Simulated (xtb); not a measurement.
xtb input (GFN2-xTB):

```bash
xtb mol.xyz --gfn 2 --sp --chrg 0 --uhf 1
```
mol.xyz:
```
8

S      0.00108380     0.01823548     1.13620484
C      0.00261406     1.29542196    -0.04692498
C     -0.00253788    -1.20240713    -0.07753578
C      0.00033218     0.73061502    -1.26663996
C     -0.00262290    -0.67651780    -1.34119242
H      0.00501141     2.32821230     0.25581372
H     -0.00440903    -2.24242826     0.20719009
H     -0.00465585    -1.26022405    -2.24852233
```

Output:

```
-----------------------------------------------------------
     |                   =====================                   |
     |                           x T B                           |
     |                   =====================                   |
     |                         S. Grimme                         |
     |          Mulliken Center for Theoretical Chemistry        |
     |                    University of Bonn                     |
      -----------------------------------------------------------

   xtb is free software: you can redistribute it and/or modify it under
   the terms of the GNU Lesser General Public License as published by
   the Free Software Foundation, either version 3 of the License, or
   (at your option) any later version.

   xtb is distributed in the hope that it will be useful,
   but WITHOUT ANY WARRANTY; without even the implied warranty of
   MERCHANTABILITY or FITNESS FOR A PARTICULAR PURPOSE.  See the
   GNU Lesser General Public License for more details.

   Cite this work as:
   * C. Bannwarth, E. Caldeweyher, S. Ehlert, A. Hansen, P. Pracht,
     J. Seibert, S. Spicher, S. Grimme, WIREs Comput. Mol. Sci., 2020, 11,
     e01493. DOI: 10.1002/wcms.1493

   for GFN2-xTB:
   * C. Bannwarth, S. Ehlert and S. Grimme., J. Chem. Theory Comput., 2019,
     15, 1652-1671. DOI: 10.1021/acs.jctc.8b01176
   for GFN1-xTB:
   * S. Grimme, C. Bannwarth, P. Shushkov, J. Chem. Theory Comput., 2017,
     13, 1989-2009. DOI: 10.1021/acs.jctc.7b00118
   for GFN0-xTB:
   * P. Pracht, E. Caldeweyher, S. Ehlert, S. Grimme, ChemRxiv, 2019, preprint.
     DOI: 10.26434/chemrxiv.8326202.v1
   for GFN-FF:
   * S. Spicher and S. Grimme, Angew. Chem. Int. Ed., 2020, 59, 15665-15673.
     DOI: 10.1002/anie.202004239

   for ALPB and GBSA implicit solvation:
   * S. Ehlert, M. Stahn, S. Spicher, S. Grimme, J. Chem. Theory Comput.,
     2021, 17, 4250-4261. DOI: 10.1021/acs.jctc.1c00471

   for ddCOSMO and CPCM-X implicit solvation:
   * M. Stahn, S. Ehlert, S. Grimme, J. Phys. Chem. A,
     2023, XX, XXXX-XXXX. DOI: 10.1021/acs.jpca.3c04382

   for DFT-D4:
   * E. Caldeweyher, C. Bannwarth and S. Grimme, J. Chem. Phys., 2017,
     147, 034112. DOI: 10.1063/1.4993215
   * E. Caldeweyher, S. Ehlert, A. Hansen, H. Neugebauer, S. Spicher,
     C. Bannwarth and S. Grimme, J. Chem. Phys., 2019, 150, 154122.
     DOI: 10.1063/1.5090222
   * E. Caldeweyher, J.-M. Mewes, S. Ehlert and S. Grimme, Phys. Chem. Chem. Phys.
     2020, 22, 8499-8512. DOI: 10.1039/D0CP00502A

   for sTDA-xTB:
   * S. Grimme and C. Bannwarth, J. Chem. Phys., 2016, 145, 054103.
     DOI: 10.1063/1.4959605

   in the mass-spec context:
   * V. Asgeirsson, C. Bauer and S. Grimme, Chem. Sci., 2017, 8, 4879.
[...]
         ::                     SUMMARY                     ::
         :::::::::::::::::::::::::::::::::::::::::::::::::::::
         :: total energy             -13.205180984346 Eh    ::
         :: gradient norm              0.026934368379 Eh/a0 ::
         :: HOMO-LUMO gap              2.714359364176 eV    ::
         ::.................................................::
         :: SCC energy               -13.400449509980 Eh    ::
         :: -> isotropic ES            0.000407640172 Eh    ::
         :: -> anisotropic ES          0.000246674530 Eh    ::
         :: -> anisotropic XC          0.008190204889 Eh    ::
         :: -> dispersion             -0.005614655758 Eh    ::
         :: repulsion energy           0.195268525634 Eh    ::
         :: add. restraining           0.000000000000 Eh    ::
         :: total charge               0.000000000001 e     ::
         :::::::::::::::::::::::::::::::::::::::::::::::::::::

           -------------------------------------------------
          |                Property Printout                |
           -------------------------------------------------

    * Orbital Energies and Occupations

         #    Occupation            Energy/Eh            Energy/eV
      -------------------------------------------------------------
         1        2.0000           -0.7341795             -19.9780
         2        2.0000           -0.6436278             -17.5140
         3        2.0000           -0.6143922             -16.7185
         4        2.0000           -0.5714616             -15.5503
         5        2.0000           -0.5509422             -14.9919
         6        2.0000           -0.5227896             -14.2258
         7        2.0000           -0.4843168             -13.1789
         8        2.0000           -0.4809237             -13.0866
         9        2.0000           -0.4705863             -12.8053
        10        2.0000           -0.4616850             -12.5631
        11        2.0000           -0.3995575             -10.8725
        12        2.0000           -0.3974733             -10.8158
        13        1.0000           -0.3486489              -9.4872 (HOMO)
        14                         -0.2488981              -6.7729 (LUMO)
        15                         -0.1962159              -5.3393
        16                         -0.1681513              -4.5756
        17                         -0.1203089              -3.2738
        18                         -0.0005365              -0.0146
        19                          0.0226569               0.6165
        20                          0.0330692               0.8999
        21                          0.1167905               3.1780
        22                          0.1746983               4.7538
        23                          0.1958041               5.3281
        24                          0.2967864               8.0760
       ...                                ...                  ...
        28                          0.6639536              18.0671
      -------------------------------------------------------------
                  HL-Gap            0.0997509 Eh            2.7144 eV
             Fermi-level           -0.3358922 Eh           -9.1401 eV

     #   Z          covCN         q      C6AA      α(0)
     1  16 S        2.363    -0.020   141.863    20.046
     2   6 C        2.912    -0.018    28.448     8.746
     3   6 C        2.960    -0.020    28.511     8.758
     4   6 C        2.285    -0.059    31.309     9.078
     5   6 C        3.079    -0.034    28.750     8.791
     6   1 H        0.926     0.055     2.260     2.351
     7   1 H        0.926     0.049     2.335     2.390
     8   1 H        0.926     0.047     2.361     2.403

 Mol. C6AA /au·bohr⁶  :       1450.815357
 Mol. C8AA /au·bohr⁸  :      46423.370884
 Mol. α(0) /au        :         62.562834

Wiberg/Mayer (AO) data.
largest (>0.10) Wiberg bond orders for each atom

 ---------------------------------------------------------------------------
     #   Z sym  total        # sym  WBO       # sym  WBO       # sym  WBO
 ---------------------------------------------------------------------------
     1  16 S    2.641 --     3 C    1.198     2 C    1.094     4 C    0.209
                             5 C    0.105
     2   6 C    3.940 --     4 C    1.719     1 S    1.094     6 H    0.967
                             3 C    0.130
     3   6 C    3.947 --     5 C    1.600     1 S    1.198     7 H    0.965
                             2 C    0.130
     4   6 C    3.290 --     2 C    1.719     5 C    1.290     1 S    0.209
     5   6 C    3.984 --     3 C    1.600     4 C    1.290     8 H    0.963
                             1 S    0.105
     6   1 H    0.997 --     2 C    0.967
     7   1 H    0.998 --     3 C    0.965
     8   1 H    0.998 --     5 C    0.963
 ---------------------------------------------------------------------------

Topologies differ in total number of bonds
Writing topology from bond orders to xtbtopo.mol

molecular dipole:
                 x           y           z       tot (Debye)
 q only:       -0.000      -0.113       0.037
   full:       -0.001      -0.174      -0.155       0.592
molecular quadrupole (traceless):
                xx          xy          yy          xz          yz          zz
 q only:       -1.021       0.006       1.715       0.002       0.885      -0.694
  q+dip:       -2.385       0.015       4.059       0.005       2.068      -1.674
   full:       -1.417       0.012       3.588       0.003       1.571      -2.171

           -------------------------------------------------
          | TOTAL ENERGY              -13.205180984346 Eh   |
          | GRADIENT NORM               0.026934368379 Eh/α |
          | HOMO-LUMO GAP               2.714359364176 eV   |
           -------------------------------------------------

------------------------------------------------------------------------
------------------------------------------------------------------------
 total:
 SCF:
Note: The following floating-point exceptions are signalling: IEEE_UNDERFLOW_FLAG IEEE_DENORMAL
normal termination of xtb
```
